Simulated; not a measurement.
# AlSiH (singlet): inputs that go wrong

2 inputs are run for AlSiH (singlet) as typed; the log has to tell whether the result can be used and what must change.

The runs use an electronic-structure code, Gaussian basis; the settings change from run to run.

15 further runs of the same task are left out: 3 for a known fault of the program, 6 that didn't finish, 6 set aside as unsound or not needed. Runs told in other sessions of the task aren't counted.

### Step 1. What is computed

The geometry is a PBE0/def2-TZVP stationary point (not a proven minimum).

3 atoms, charge 0, spin multiplicity 1.

Atoms are counted from 1 here; the program's logs count them from 0.

Bond lengths: Si1–Al2 2.647 Å, Si1–H3 1.545 Å. Angles: Al2–Si1–H3 78.2°.

### Step 2. Attempt 1

in.yaml

```yaml
crystal:
  periodic: [false, false, false]
  atoms:
    - {symbol: Si, position_ang: [0.000000, -0.066010, 1.277710]}
    - {symbol: Al, position_ang: [0.000000, 0.014356, -1.367591]}
    - {symbol: H, position_ang: [0.000000, 1.455013, 1.006599]}
basis:
  gaussian: {orbitals: "6-31G*"}
magnetization: {spin_polarized: false, initial_magnetization: 8}
hamiltonian: {pseudopotentials: {relativity: scalar}}
correlation: {method: mp2, electrons: outside_noble_gas}
```

Started as:

```
$ dft run in.yaml --threads 1 --pin off --events-out ev --progress --plain --max-ram 2393MiB
```

Log:

```text
Functional definition: HF
  name "HF"
  cite "Fock, Z. Phys. 61, 126 (1930) doi:10.1007/BF01340294"
  parent pbe
  exchange = exact_x
  correlation = 0
362 factors; integrals over basis functions are off by at most 1.0e-3 eV
mean field evaluation 1: about -14463.4069 eV, gradient 1.7e1 eV
mean field evaluation 2: about -14463.5122 eV, gradient 1.7e1 eV
mean field evaluation 4: about -14469.4102 eV, gradient 2.6e0 eV
mean field evaluation 8: about -14469.6510 eV, gradient 3.1e-1 eV
mean field evaluation 16: about -14463.7589 eV, gradient 1.5e1 eV
mean field -14469.65486727 eV, -531.7500084877 hartree, gradient 8.2e-6 eV, S^2 20.000000; 1 other end points of the search recorded, 0 dependent functions left out
mean field evaluation 32: about -14468.4749 eV, gradient 8.7e0 eV
10 core orbitals not correlated: weight in the atoms' cores, before any rotation towards them, 1.000 or more for the frozen orbitals, at most 0.000 for the correlated occupied ones
reference -14469.65486727 eV, -531.7500084877 hartree; 8, 0 occupied and 22, 30 virtual orbitals, 362 factors
second order -0.65671821 eV of doubles, -0.00000001 eV of singles
Total energy: -14470.31158549 eV, -531.7741424372 hartree
Relativity: scalar
```

Run time: 0.45 s. Hardware: 1 thread of Intel Xeon at 2.60GHz, shared host.

Diagnosis: The run converged, which proves nothing about the input. Far too many unpaired electrons are asked for. Its energy belongs to the state of multiplicity 9, not to the singlet that was meant. Cure: set initial_magnetization to that of the wanted state.

### Step 3. Attempt 2

in.yaml

```yaml
crystal:
  periodic: [false, false, false]
  atoms:
    - {symbol: Si, position_ang: [0.000000, -0.066010, 1.277710]}
    - {symbol: Al, position_ang: [0.000000, 0.014356, -1.367591]}
    - {symbol: H, position_ang: [0.000000, 1.455013, 1.006599]}
basis:
  gaussian: {orbitals: def2-SVP, fitting: {mean_field: def2-universal-jkfit}}
correlation: {method: sc_nevpt2, electrons: valence, active_space: {window: {electrons: 2, orbitals: 2}, places: [1, 2]}}
```

Launched as before.

Log:

```text
Error: invalid value for `correlation.active_space`: name one of window, places and ras
```

It took 0.03 s on 1 thread of Intel Xeon at 2.60GHz, shared host.

Diagnosis: The run was refused. The active space is defined twice. To mend it, keep one definition.

### Step 4. Summary

```tsv
attempt	level	ended	cause	time
1	MP2 on ROHF/6-31G*	converged	far too many unpaired electrons are asked for	0.45 s
2	NEVPT2(2,2)/def2-SVP	refused	the active space is defined twice	0.03 s
```

1 converged, 1 refused. The input that converges on a wrong geometry or spin is the dangerous one: no error points at it, so geometry and ⟨S²⟩ have to be checked.
